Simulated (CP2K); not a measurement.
# PM3 run of C3H3N (acrylonitrile)

Aim: the energy change on altering one bond length of C3H3N (acrylonitrile) at PM3, from 2 runs. 

The calculation is run with CP2K 2026.2.

5 further runs of the same task are left out: 5 that didn't finish.

**The experiment to reproduce.**

From NIST CCCBDB, for the gas: dipole moment 3.87 D.

How close the calculation comes is told below.

### 1 The structure to begin with

The species is C3H3N (7 atoms), meant as a singlet with charge 0. As SMILES, `C=CC#N`. The shape is that of a PBE0-D4/def2-TZVP optimisation.

Bond lengths: C1–C2 1.329 Å, C2–C3 1.423 Å, C3–N4 1.152 Å, C1–H5 1.083 Å, C1–H6 1.083 Å, C2–H7 1.085 Å. Angles: C1–C2–C3 122.7°, C2–C3–N4 178.9°, C1–C2–H7 121.5°, C3–C2–H7 115.8°, C2–C1–H5 121.6°, C2–C1–H6 120.6°, H5–C1–H6 117.9°.

### 2 A single-point energy at PM3

Input file molecule.xyz:

```xyz
7

C     -0.540840     0.829550    -0.350560
C      0.371580     0.105220     0.289410
C      0.413320    -1.315880     0.218830
N      0.465120    -2.465750     0.175380
H     -1.304630     0.366690    -0.963300
H     -0.540500     1.909410    -0.272510
H      1.135950     0.570750     0.902750
```

Input file gas.inp:

```
&FORCE_EVAL
  METHOD QS
  &DFT
    &QS
      METHOD PM3
      EPS_DEFAULT 1.0E-10
      &SE
        &COULOMB
          CUTOFF [angstrom] 50
          RC_RANGE [angstrom] 0
        &END COULOMB
        &EXCHANGE
          CUTOFF [angstrom] 50
          RC_RANGE [angstrom] 0
        &END EXCHANGE
      &END SE
    &END QS
    &POISSON
      PERIODIC NONE
      POISSON_SOLVER ANALYTIC
    &END POISSON
    &SCF
      SCF_GUESS ATOMIC
      EPS_SCF 1.0E-07
      MAX_SCF 40
      &OT
        MINIMIZER DIIS
        PRECONDITIONER FULL_ALL
      &END OT
      &OUTER_SCF
        EPS_SCF 1.0E-07
        MAX_SCF 10
      &END OUTER_SCF
    &END SCF
    &PRINT
      &MOMENTS
        PERIODIC F
        REFERENCE COM
        MAX_MOMENT 1
      &END MOMENTS
      &MO_CUBES
        NLUMO 1
        NHOMO -1
        WRITE_CUBE F
      &END MO_CUBES
      &HIRSHFELD OFF
      &END HIRSHFELD
    &END PRINT
  &END DFT
  &SUBSYS
    &CELL
      ABC 12.4 14.4 11.9
      PERIODIC NONE
    &END CELL
    &TOPOLOGY
      COORD_FILE_NAME molecule.xyz
      COORD_FILE_FORMAT XYZ
      &CENTER_COORDINATES
      &END CENTER_COORDINATES
    &END TOPOLOGY
  &END SUBSYS
&END FORCE_EVAL

&GLOBAL
  PROJECT gas
  RUN_TYPE ENERGY
  PRINT_LEVEL MEDIUM
&END GLOBAL
```

On the command line:

```
OMP_NUM_THREADS=1 cp2k.psmp -i gas.inp > gas.out 2>&1
```

The log of the run:

```text
CP2K| version string:                                       CP2K version 2026.2
[...]
 GLOBAL| Method name                                                        CP2K
[...]
 GLOBAL| Run type                                                         ENERGY
[...]
                             - Atoms:                                          7
[...]
                             - Spherical basis functions:                     19
[...]
 Number of electrons:                                                         20
[...]
     1 OT DIIS     0.15E+00    0.0     0.48146106       -16.4210774624 -1.64E+01
[...]
     6 OT DIIS     0.15E+00    0.0     0.00000007       -20.6620228794 -6.14E-12
  *** SCF run converged in     6 steps ***
  Core-core repulsion energy [eV]:                           1033.72697979271106
  Core Hamiltonian energy [eV]:                              -861.13752603210696
  Two-electron integral energy [eV]:                        -1469.66337917116221
  Electronic energy [eV]:                                   -1595.96921561768795
  Total energy [eV]:                                         -562.24223582497700
  Atomic reference energy [eV]:                               564.43317559004606
  Heat of formation [kcal/mol]:                                50.52427525221186
[...]
 SE_DIPOLE| Moment [Debye]          0.35000477      -3.21057775       0.03444396
 SE_DIPOLE| Derivative [a.u.]       0.00000000       0.00000000       0.00000000
 *** WARNING in qs_scf_post_se.F:140 :: Printing of MO cube files not ***
 *** implemented for Semi-Empirical method.                           ***
 ENERGY| Total FORCE_EVAL ( QS ) energy [hartree]            -20.662022879424807
[...]
```

Run time: 0.44 s. Hardware: 1 thread of Arm Neoverse V2, shared host.

### 3 The distorted shape

Input file molecule.xyz:

```xyz
7

C     -0.814541     1.046829    -0.542533
C      0.371580     0.105220     0.289410
C      0.413320    -1.315880     0.218830
N      0.465120    -2.465750     0.175380
H     -1.578331     0.583969    -1.155273
H     -0.814201     2.126689    -0.464483
H      1.135950     0.570750     0.902750
```

Input file mol.inp:

```
&GLOBAL
 PROJECT mol
 RUN_TYPE ENERGY
 PRINT_LEVEL MEDIUM
&END GLOBAL

&FORCE_EVAL
 METHOD QS
 &DFT
  ! Quickstep
  &QS
   METHOD PM3
   EPS_DEFAULT 1.0E-10
   &SE
    &COULOMB
     CUTOFF [angstrom] 50
     RC_RANGE [angstrom] 0
    &END COULOMB
    &EXCHANGE
     CUTOFF [angstrom] 50
     RC_RANGE [angstrom] 0
    &END EXCHANGE
   &END SE
  &END QS
  ! no periodic images
  &POISSON
   PERIODIC NONE
   POISSON_SOLVER ANALYTIC
  &END POISSON
  &SCF
   SCF_GUESS ATOMIC
   EPS_SCF 1.0E-07
   MAX_SCF 40
   &OT
    MINIMIZER DIIS
    PRECONDITIONER FULL_ALL
   &END OT
   &OUTER_SCF
    EPS_SCF 1.0E-07
    MAX_SCF 10
   &END OUTER_SCF
  &END SCF
  &PRINT
   &MOMENTS
    PERIODIC F
    REFERENCE COM
    MAX_MOMENT 1
   &END MOMENTS
   &MO_CUBES
    NLUMO 1
    NHOMO -1
    WRITE_CUBE F
   &END MO_CUBES
   &HIRSHFELD OFF
   &END HIRSHFELD
  &END PRINT
 &END DFT
 ! structure
 &SUBSYS
  ! box in angstrom
  &CELL
   ABC 12.7 14.6 12.1
   PERIODIC NONE
  &END CELL
  &TOPOLOGY
   COORD_FILE_NAME molecule.xyz
   COORD_FILE_FORMAT XYZ
   &CENTER_COORDINATES
   &END CENTER_COORDINATES
  &END TOPOLOGY
 &END SUBSYS
&END FORCE_EVAL
```

On the command line:

```
OMP_NUM_THREADS=1 cp2k.psmp mol.inp > mol.out
```

The log of the run:

```text
CP2K| version string:                                       CP2K version 2026.2
[...]
 GLOBAL| Method name                                                        CP2K
[...]
 GLOBAL| Run type                                                         ENERGY
[...]
                             - Atoms:                                          7
[...]
                             - Spherical basis functions:                     19
[...]
 Number of electrons:                                                         20
[...]
     1 OT DIIS     0.15E+00    0.0     0.48414677       -16.5543448743 -1.66E+01
[...]
     8 OT DIIS     0.15E+00    0.0     0.00000007       -20.5482477777 -1.60E-12
  *** SCF run converged in     8 steps ***
  Core-core repulsion energy [eV]:                            979.96480707334820
  Core Hamiltonian energy [eV]:                              -854.62380713270704
  Two-electron integral energy [eV]:                        -1368.97451559865749
  Electronic energy [eV]:                                   -1539.11106493203579
  Total energy [eV]:                                         -559.14625785868759
  Atomic reference energy [eV]:                               564.43317559004606
  Heat of formation [kcal/mol]:                               121.91922888694452
[...]
 SE_DIPOLE| Moment [Debye]          0.62784750      -3.52681960       0.22242667
 SE_DIPOLE| Derivative [a.u.]       0.00000000       0.00000000       0.00000000
 *** WARNING in qs_scf_post_se.F:140 :: Printing of MO cube files not ***
 *** implemented for Semi-Empirical method.                           ***
 ENERGY| Total FORCE_EVAL ( QS ) energy [hartree]            -20.548247777702315
[...]
```

It took 0.46 s on 1 thread of Arm Neoverse V2, shared host.

### 4 Results

Level: PM3.

```
                                                         quantity           value
                                        first shape: total energy    -20.66202 Eh
                                       first shape: dipole moment          3.23 D
                                   first shape: heat of formation   50.5 kcal/mol
                                    distorted shape: total energy    -20.54825 Eh
                                   distorted shape: dipole moment          3.59 D
                               distorted shape: heat of formation  121.9 kcal/mol
energy change with the C1–C2 bond stretched from 1.329 to 1.728 Å        3.096 eV
```

With the C1–C2 bond stretched from 1.329 to 1.728 Å the energy rises by 3.10 eV (299 kJ/mol). The first shape isn't relaxed at this level, so the change isn't measured from a minimum. The measured dipole moment is 3.87 D (NIST CCCBDB); the computed value is 0.64 D (17 %) too low.
